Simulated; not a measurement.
# CH₂ (triplet): trial inputs and their diagnosis

3 inputs are run for CH₂ (triplet) as typed; the log has to tell whether the result can be used and what must change.

The runs use an electronic-structure code, Gaussian basis; the settings change from run to run.

## (1) The system

The geometry is a PBE0/def2-TZVP stationary point (not a proven minimum) of the parent state, kept for this charge and spin.

3 atoms, charge 0, spin multiplicity 3.

Atoms are counted from 1 here; the program's logs count them from 0.

Bond lengths: C1–H2 1.113 Å, C1–H3 1.113 Å. Angles: H2–C1–H3 101.6°.

## (2) Attempt 1

The input, in.yaml:

```yaml
crystal:
  periodic: [false, false, false]
  atoms:
    - {symbol: C, position_ang: [0.000000, -0.101062, 0.000000]}
    - {symbol: H, position_ang: [0.000000, 0.602132, -0.862093]}
    - {symbol: H, position_ang: [0.000000, 0.602132, 0.862093]}
basis:
  gaussian: {orbitals: cc-pVTZ}
magnetization: {spin_polarized: false, initial_magnetization: 2}
correlation: {method: sc_nevpt2, electrons: all}
```

The run is started by

```bash
$ dft run in.yaml --threads 1 --pin off --events-out ev --progress --plain --max-ram 2393MiB
```

The log of the run:

```text
Error: this correlation method needs an active space: name one as the reference
```

Wall time 0.03 s (1 thread of Intel Xeon Platinum 8375C at 2.90GHz, shared host).

What is wrong: The run was refused. This method needs an active space and has none. To mend it, add an active_space block.

## (3) Attempt 2

The input, in.yaml:

```yaml
crystal:
  periodic: [false, false, false]
  atoms:
    - {symbol: C, position_ang: [0.000000, -0.101062, 0.000000]}
    - {symbol: H, position_ang: [0.000000, 0.602132, -0.862093]}
    - {symbol: H, position_ang: [0.000000, 0.602132, 0.862093]}
basis:
  gaussian: {orbitals: "6-31G*"}
magnetization: {spin_polarized: false, initial_magnetization: 2}
correlation: {method: sc_nevpt2, electrons: outside_noble_gas, active_space: {window: {electrons: 2, orbitals: 1}}}
scf: {lower_state_search: off}
```

Launched as before.

The log of the run:

```text
Functional definition: HF
  name "HF"
  cite "Fock, Z. Phys. 61, 126 (1930) doi:10.1007/BF01340294"
  parent pbe
  exchange = exact_x
  correlation = 0
these checks for a lower state are left out or cut short: stability, starts, cluster_reference, orbital_swaps, neighbouring_geometries, increment
206 factors; integrals over basis functions are off by at most 7.1e-4 eV
mean field evaluation 1: about -1057.8026 eV, gradient 9.5e0 eV
mean field evaluation 2: about -1057.8029 eV, gradient 9.5e0 eV
mean field evaluation 4: about -1058.5023 eV, gradient 4.7e-1 eV
mean field evaluation 8: about -1058.5049 eV, gradient 4.4e-4 eV
mean field -1058.50487381 eV, -38.8993366323 hartree, gradient 3.2e-6 eV, S^2 2.000000; 0 other end points of the search recorded, 0 dependent functions left out
reference -1058.50487381 eV, -38.8993366323 hartree; 5, 3 occupied and 14, 16 virtual orbitals, 206 factors
Error: 2 electrons in 1 orbitals form no window around the highest filled level of the reference
```

Run time: 0.09 s. Hardware: 1 thread of Intel Xeon Platinum 8375C at 2.90GHz, shared host.

**Diagnosis.** The run stopped with an error. The active window can't be built from these electrons and orbitals. To mend it, choose counts that fit the spin, the electrons and the basis.

## (4) Attempt 3

The input, in.yaml:

```yaml
crystal:
  periodic: [false, false, false]
  atoms:
    - {symbol: C, position_ang: [0.000000, -0.101062, 0.000000]}
    - {symbol: H, position_ang: [0.000000, 0.602132, -0.862093]}
    - {symbol: H, position_ang: [0.000000, 0.602132, 0.862093]}
basis:
  gaussian: {orbitals: cc-pVTZ}
magnetization: {spin_polarized: false, initial_magnetization: 2}
correlation: {method: fic_mrcisd_q, electrons: outside_noble_gas, active_space: {window: {electrons: 4, orbitals: 4}, places: [1, 2]}}
```

The command is unchanged.

The log of the run:

```text
Error: invalid value for `correlation.active_space`: name one of window, places and ras
```

It took 0.03 s on 1 thread of Intel Xeon Platinum 8375C at 2.90GHz, shared host.

**Diagnosis.** The run was refused. The active space is defined twice. To mend it, keep one definition.

## (5) How the runs ended

| attempt | level | ended | cause | time |
| --- | --- | --- | --- | --- |
| 1 | 'sc_nevpt2'/cc-pVTZ | refused | this method needs an active space and has none | 0.03 s |
| 2 | NEVPT2(2,1)/6-31G* | stopped by an error | the active window can't be built from these electrons and orbitals | 0.09 s |
| 3 | MRCISD+Q(4,4)/cc-pVTZ | refused | the active space is defined twice | 0.03 s |

2 refused, 1 stopped by an error.
